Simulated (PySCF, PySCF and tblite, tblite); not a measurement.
# C4H9NO: conformers and averaged spectra, part 2 of 2

PySCF and tblite. Atoms count from 0.

## Step 7: Couplings, conformer 1: B3LYP/pcSseg-1+pcJ-1

The job: settings as JSON, then the geometry in Å.

```
{"job": {"xc": "B3LYP", "basis": {"default": "pcSseg-1", "H": "pcJ-1"}, "nuclei": ["H", "F", "P", "Si", "B"], "kind": "j"}, "charge": 0, "multiplicity": 1}
C      2.272640     0.157042    -0.018965
C      1.092262    -0.391655     0.767776
N     -0.175439     0.178905     0.377797
C     -0.958356    -0.397647    -0.576895
C     -2.202058     0.377779    -0.949686
O     -0.678075    -1.456994    -1.102871
H      2.152726    -0.064038    -1.089953
H      2.365736     1.248573     0.099693
H      3.214454    -0.300389     0.320837
H      1.234818    -0.228807     1.848454
H      1.007205    -1.475788     0.605119
H     -0.422726     1.097603     0.720146
H     -2.056484     0.821644    -1.946730
H     -3.040915    -0.326548    -1.027539
H     -2.458251     1.176631    -0.239705
```

What it wrote:

```text
coarse grid: 12072 points
cycle   1  E = -287.6069877408  dE =  6.816e-01  |g| = 9.211e-01  |ddm| = 2.899e+00
cycle   2  E = -286.9324261143  dE =  6.746e-01  |g| = 2.026e+00  |ddm| = 3.002e+00
cycle   3  E = -287.7604079370  dE = -8.280e-01  |g| = 2.782e-01  |ddm| = 2.490e+00
cycle   4  E = -287.7760424725  dE = -1.563e-02  |g| = 1.057e-01  |ddm| = 2.714e-01
cycle   5  E = -287.7781980584  dE = -2.156e-03  |g| = 3.097e-02  |ddm| = 7.587e-02
cycle   6  E = -287.7783965773  dE = -1.985e-04  |g| = 7.607e-03  |ddm| = 2.333e-02
cycle   7  E = -287.7784088601  dE = -1.228e-05  |g| = 1.383e-03  |ddm| = 5.967e-03
cycle   8  E = -287.7784092317  dE = -3.717e-07  |g| = 4.677e-04  |ddm| = 1.701e-03
final grid: 115384 points
cycle   9  E = -287.8345002591  dE = -3.745e-05  |g| = 6.442e-03  |ddm| = 2.018e-02
cycle  10  E = -287.8344843937  dE =  1.587e-05  |g| = 1.090e-02  |ddm| = 1.181e-02
cycle  11  E = -287.8345087338  dE = -2.434e-05  |g| = 2.304e-03  |ddm| = 8.766e-03
cycle  12  E = -287.8345097612  dE = -1.027e-06  |g| = 1.370e-04  |ddm| = 1.822e-03
cycle  13  E = -287.8345097634  dE = -2.271e-09  |g| = 1.039e-04  |ddm| = 1.855e-04
cycle  14  E = -287.8345097659  dE = -2.422e-09  |g| = 1.882e-05  |ddm| = 8.078e-05
cycle  15  E = -287.8345097659  dE = -6.480e-11  |g| = 7.063e-06  |ddm| = 1.808e-05
converged SCF energy = -287.8345097659

Indirect spin-spin couplings (Hz)
  i      j    bonds     total        FC       PSO       DSO        SD
  6 H    7 H    2    -12.994   -12.874     2.323    -2.443         -
  6 H    8 H    2    -14.659   -14.515     2.380    -2.524         -
  6 H    9 H    3     15.531    15.947     2.384    -2.800         -
  6 H   10 H    3      5.440     5.498     0.144    -0.202         -
  6 H   11 H    4     -0.395    -0.152     1.025    -1.268         -
  6 H   13 H    6     -0.155    -0.013     0.664    -0.806         -
  7 H    8 H    2    -14.357   -14.230     2.431    -2.558         -
  7 H    9 H    3      4.363     4.492     0.506    -0.636         -
  7 H   10 H    3     16.078    16.481     2.342    -2.745         -
  7 H   13 H    6     -0.167    -0.009     0.791    -0.949         -
  8 H    9 H    3      2.693     2.793     0.366    -0.466         -
  8 H   10 H    3      2.786     2.873     0.335    -0.422         -
  8 H   11 H    4     -0.641    -0.373     1.463    -1.731         -
  8 H   13 H    6     -0.225    -0.060     0.867    -1.032         -
  9 H   10 H    2    -15.691   -15.603     1.850    -1.938         -
  9 H   11 H    3      4.222     4.298     0.344    -0.420         -
  9 H   13 H    5      0.578     0.763     0.937    -1.122         -
  9 H   14 H    5     -0.175    -0.066     0.572    -0.681         -
 10 H   11 H    3     11.508    11.918     3.078    -3.488         -
 10 H   14 H    5     -0.247    -0.038     0.997    -1.206         -
 11 H   12 H    4     -0.689    -0.552     0.473    -0.610         -
 12 H   13 H    2    -19.283   -19.212     2.334    -2.404         -
 12 H   14 H    2    -14.358   -14.261     2.421    -2.518         -
 13 H   14 H    2    -12.473   -12.336     2.452    -2.589         -
```

It took 21 s on 1 thread of Arm Neoverse V1, shared host; peak memory 0.85 GiB.

Key values: HOMO -6.89 eV, LUMO 0.58 eV; dipole 3.69 D.

## Step 8: Excited states, conformer 1: wB97X-D/def2-SVPD in chloroform

The job, as its differences from that of step 7:

```diff
@@ -1,2 +1,2 @@
-{"job": {"xc": "B3LYP", "basis": {"default": "pcSseg-1", "H": "pcJ-1"}, "nuclei": ["H", "F", "P", "Si", "B"], "kind": "j"}, "charge": 0, "multiplicity": 1}
+{"job": {"xc": "wB97X-D", "basis": "def2-SVPD", "nstates": 8, "ntriplets": 0, "solvent": "chloroform", "kind": "uv"}, "charge": 0, "multiplicity": 1}
 C      2.272640     0.157042    -0.018965
```

What it wrote:

```text
coarse grid: 12072 points
cycle   1  E = -287.3828400538  dE =  8.165e-01  |g| = 8.185e-01  |ddm| = 5.192e+00
cycle   2  E = -287.2566825466  dE =  1.262e-01  |g| = 1.205e+00  |ddm| = 2.034e+00
cycle   3  E = -287.5203501134  dE = -2.637e-01  |g| = 7.467e-02  |ddm| = 1.177e+00
cycle   4  E = -287.5213416921  dE = -9.916e-04  |g| = 4.113e-02  |ddm| = 1.557e-01
cycle   5  E = -287.5216922896  dE = -3.506e-04  |g| = 7.969e-03  |ddm| = 5.865e-02
cycle   6  E = -287.5217082315  dE = -1.594e-05  |g| = 2.864e-03  |ddm| = 1.909e-02
cycle   7  E = -287.5217108826  dE = -2.651e-06  |g| = 5.822e-04  |ddm| = 8.690e-03
final grid: 115384 points
cycle   8  E = -287.5683837826  dE = -8.968e-05  |g| = 5.573e-03  |ddm| = 1.393e-01
cycle   9  E = -287.5683857574  dE = -1.975e-06  |g| = 5.381e-03  |ddm| = 2.067e-02
cycle  10  E = -287.5683915699  dE = -5.813e-06  |g| = 6.510e-04  |ddm| = 6.717e-03
cycle  11  E = -287.5683916644  dE = -9.452e-08  |g| = 4.802e-04  |ddm| = 2.365e-03
cycle  12  E = -287.5683917129  dE = -4.840e-08  |g| = 1.050e-04  |ddm| = 9.693e-04
cycle  13  E = -287.5683917161  dE = -3.212e-09  |g| = 3.911e-05  |ddm| = 2.486e-04
cycle  14  E = -287.5683917168  dE = -7.021e-10  |g| = 7.896e-06  |ddm| = 1.608e-04
converged SCF energy = -287.5683917168

Static polarisability (au): isotropic 75.447, principal 63.292 75.782 87.268

Singlet excitations
state   eV       nm        f      main configurations
  1   6.0127    206.2   0.00184   H-1->L+1 0.46, H-1->L 0.24, H->L+1 0.13
  2   7.2091    172.0   0.21514   H->L 0.69, H->L+1 0.09, H-1->L+1 0.09
  3   7.3749    168.1   0.07891   H->L+1 0.68, H->L 0.14
  4   7.6568    161.9   0.06939   H-1->L 0.52, H-1->L+1 0.28
  5   8.3537    148.4   0.02452   H->L+4 0.50, H->L+3 0.21, H->L+2 0.12
  6   8.5753    144.6   0.01392   H->L+2 0.54, H->L+4 0.24
  7   8.7234    142.1   0.00831   H-1->L+2 0.42, H-1->L+4 0.21, H-1->L+3 0.14
  8   8.8128    140.7   0.02389   H->L+3 0.49, H->L+2 0.18, H->L+4 0.11
```

It took 30 s on 1 thread of Arm Neoverse V1, shared host; peak memory 0.93 GiB.

In short: HOMO -9.27 eV, LUMO 2.30 eV; dipole 4.83 D; S1 6.01 eV.

## Step 9: The ensemble: properties at WP04/pcSseg-1 in chloroform

The job: settings as JSON, then the geometry in Å.

```
{"job": {"study": "conf", "smiles": "CCNC(C)=O", "search": {"seed": 5334, "n_embed": 90, "ff_keep": 18, "window": 3.0, "nmax": 8, "temps": [150, 200, 250, 298.15, 400], "t_ref": 298.15, "order": 0.0005, "geom": true}, "level": {"nmr": {"xc": "WP04", "basis": "pcSseg-1", "solvent": "chloroform"}, "sp": {"xc": "B3LYP", "basis": "def2-TZVP", "solvent": "chloroform"}, "j": {"xc": "B3LYP", "basis": {"default": "pcSseg-1", "H": "pcJ-1"}, "nuclei": ["H", "F", "P", "Si", "B"], "top": 4}, "uv": {"xc": "wB97X-D", "basis": "def2-SVPD", "nstates": 8, "ntriplets": 0, "top": 4, "solvent": "chloroform"}}, "kind": "conf"}, "charge": 0, "multiplicity": 1}
C      2.272640     0.157042    -0.018965
C      1.092262    -0.391655     0.767776
N     -0.175439     0.178905     0.377797
C     -0.958356    -0.397647    -0.576895
C     -2.202058     0.377779    -0.949686
O     -0.678075    -1.456994    -1.102871
H      2.152726    -0.064038    -1.089953
H      2.365736     1.248573     0.099693
H      3.214454    -0.300389     0.320837
H      1.234818    -0.228807     1.848454
H      1.007205    -1.475788     0.605119
H     -0.422726     1.097603     0.720146
H     -2.056484     0.821644    -1.946730
H     -3.040915    -0.326548    -1.027539
H     -2.458251     1.176631    -0.239705
```

What it wrote:

```text
conformer  sym    E(xTB)   E(DFT)   G(298.15 K)  weight  dipole/D
    1     C1      0.000    0.000    0.000   1.0000    4.668

mean shielding (ppm) by class
class atoms           150 K      200 K      250 K   298.15 K      400 K
  0 C  0            153.912    153.912    153.912    153.912    153.912
  1 C  1            134.431    134.431    134.431    134.431    134.431
  2 N  2            106.357    106.357    106.357    106.357    106.357
  3 C  3             -0.972     -0.972     -0.972     -0.972     -0.972
  4 C  4            147.251    147.251    147.251    147.251    147.251
  5 O  5            -49.341    -49.341    -49.341    -49.341    -49.341
  6 H  6,7,8         30.517     30.517     30.517     30.517     30.517
  7 H  9,10          28.455     28.455     28.455     28.455     28.455
  8 H  11            26.258     26.258     26.258     26.258     26.258
  9 H  12,13,14      29.715     29.715     29.715     29.715     29.715
```

Wall time 83 s (1 thread of Arm Neoverse V1, shared host). This counts the runs that the step sums up.

The search (ETKDG and KDG, MMFF94s, GFN2-xTB) embedded 90 structures, kept 2 distinct ones after the force field and 1 after xTB; 1 was carried on (window 3.0 kcal/mol at the search's own energies). Energies: B3LYP/def2-TZVP in chloroform with D3(BJ).

Conformer by conformer (298 K):

| no. | group | mirror pair | ΔE xTB | ΔE DFT | ΔG | weight (%) | μ (D) | C0–C1–N2–C3 (°) | C1–N2–C3–O5 (°) | A, B, C (GHz) |
| --- | --- | --- | --- | --- | --- | --- | --- | --- | --- | --- |
| 1 | C1 | yes | 0.00 | 0.00 | 0.00 | 100.0 | 4.67 | 92 | 4 | 7.33, 2.13, 1.91 |

Energies in kcal/mol. ΔG holds xTB vibrations and rotation, symmetry numbers and mirror pairs.

Shifts against references run at the same level (¹⁵N NH3 249.6, ¹⁷O H2O 324.9, ¹³C TMS 173.1, ¹H TMS 31.55 ppm of shielding), by class of atoms, at 298 K:

| atoms | environment | average | measured |
| --- | --- | --- | --- |
| C3 | amide carbonyl carbon | 174.1 | – |
| C1 | sp3 CH2 bonded to N | 38.7 | 34.4 |
| C4 | methyl carbon α to a carbonyl | 25.9 | – |
| C0 | methyl carbon | 19.2 | 14.6 |
| H11 | hydrogen on an amide-type nitrogen | 5.29 | – |
| H9, H10 | hydrogen on an sp3 CH2 bonded to N | 3.09 | 3.26 |
| H12, H13, H14 | hydrogen on a methyl carbon α to a carbonyl | 1.83 | – |
| H6, H7, H8 | hydrogen on a methyl carbon | 1.03 | 1.14 |
| N2 | amide-type nitrogen | 143.3 | – |
| O5 | amide-type carbonyl oxygen | 374.2 | – |

Measured: solution, not stated per compound (mostly CDCl3 or CCl4); Pretsch, Buehlmann, Badertscher, Structure Determination of Organic Compounds, 4th ed. (2009).

Couplings (Hz, B3LYP/pcSseg-1+pcJ-1; one pair named for each class, the eight largest averages at most for each number of bonds), from conformers that hold 100 % of the weight:

| pair | bonds | average |
| --- | --- | --- |
| H9–H10 | 2 | -15.7 |
| H12–H13 | 2 | -15.4 |
| H6–H7 | 2 | -14.0 |
| H9–H11 | 3 | 7.9 |
| H6–H9 | 3 | 7.8 |

Effective distances for nuclear Overhauser effects, ⟨r⁻⁶⟩^(−1/6) as a mean over all pairs of two classes, so longer than the nearest pair where a class holds remote atoms (Å): H9···H11 2.58; H11···H12 2.62; H6···H9 2.63; H6···H11 3.20.

Lowest and brightest singlet by conformer (wB97X-D/def2-SVPD in chloroform): no. 1 6.01 and 7.21 eV.

## Step 10: Summary of results

This closing draws on all 2 parts.

| quantity | value |
| --- | --- |
| conformers | 1; the first in weight is no. 1 (C1), 100 % at 298 K |
| root-mean-square dipole | 4.67 D |
| averaged ¹³C shifts (WP04/pcSseg-1 in chloroform) | 174.1, 38.7, 25.9, 19.2 ppm |
| averaged ¹H shifts (WP04/pcSseg-1 in chloroform) | 5.29, 3.09, 1.83, 1.03 ppm |

**Reading.** The search found one conformer in the window, so the averages are its own values. Against 2 measured ¹³C shifts the average misses by 4.4 ppm. Against 2 measured ¹H shifts the average misses by 0.14 ppm. Vibration is missing from the shifts, so part of that gap is not the functional's. Where an open-chain amide-type bond turns slowly on the NMR time scale, such averages don't hold. Protons on O, N, S or Se exchange and bind to solvent, so their values hold for the lone molecule only.
